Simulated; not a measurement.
Relaxed bulk Ti₂Cd:

```yaml
crystal:
  lattice:
    - [-1.43188, 1.43188, 6.76288]
    - [1.43188, -1.43188, 6.76288]
    - [1.43188, 1.43188, -6.76288]
  atoms:
    - { symbol: Ti, position: [0.32245, 0.32245, 0.00000] }
    - { symbol: Ti, position: [0.67755, 0.67755, 0.00000] }
    - { symbol: Cd, position: [0.00000, 0.00000, 0.00000] }
```

Miller indices refer to the conventional cell of I4/mmm (No. 139), a = 2.864 Å, b = 2.864 Å, c = 13.526 Å, α = 90.00°, β = 90.00°, γ = 90.00°.

The (001) slab of 5 planes, 8.7 Å thick with 15 Å of vacuum as cut; outer planes Ti (top) and Ti (bottom).

Level of theory: DFT PBE, scalar-relativistic, plane waves, PAW. Cutoff 420 eV; k points 12×12×1 on the computed 5-atom cell (Γ-centred); Gaussian smearing, width 0.10 eV; no spin polarisation. The cell repeats along c with a dipole correction in the vacuum.

The slab isn't stoichiometric (Ti4Cd), so its surface energy depends on the chemical potentials; it is given with the excess atoms taken from the element's standard state, a limit at which the compound may itself be unstable, so the figure can be too low.

With the atoms at the bulk's places:

```json
{
 "Surface energy with the excess atoms taken from the elements": "1.72 J/m²",
 "Work function": "4.05 eV"
}
```

Problem. What changes when all atoms relax within this surface cell and its symmetry?

Solution. The energy falls by 0.036 J/m² a face, and the largest move is 0.08 Å.

| Property | Result |
| --- | --- |
| Surface energy with the excess atoms taken from the elements | 1.69 J/m² |
| Work function | 4.04 eV |

| plane (bottom to top) | atoms | spacing to next, bulk (Å) | relaxed (Å) | change (%) |
| --- | --- | --- | --- | --- |
| 1 | Ti | 1.960 | 1.883 | -3.9 |
| 2 | Ti | 2.402 | 2.400 | -0.1 |
| 3 | Cd | 2.402 | 2.400 | -0.1 |
| 4 | Ti | 1.960 | 1.883 | -3.9 |
| 5 | Ti |  |  |  |

Run times: 6 of the runs behind this (inputs of 2 to 5 atoms) took 5.6 s to 2.8 min of wall time each (median 20 s), on 1 to 4 threads of Intel Xeon 6975P-C (Granite Rapids) or Intel Xeon Platinum 8259CL (Skylake/Cascade Lake), where recorded. For example: PBE single point (2 runs, 3 to 5 atoms), 15 to 26 s each on one thread; PBE relaxation (5 atoms), 2 min on one thread; PBE cell relaxation (3 atoms), 2.8 min on one thread. This isn't a like-for-like benchmark. Some hosts were shared, and the program was a development build.
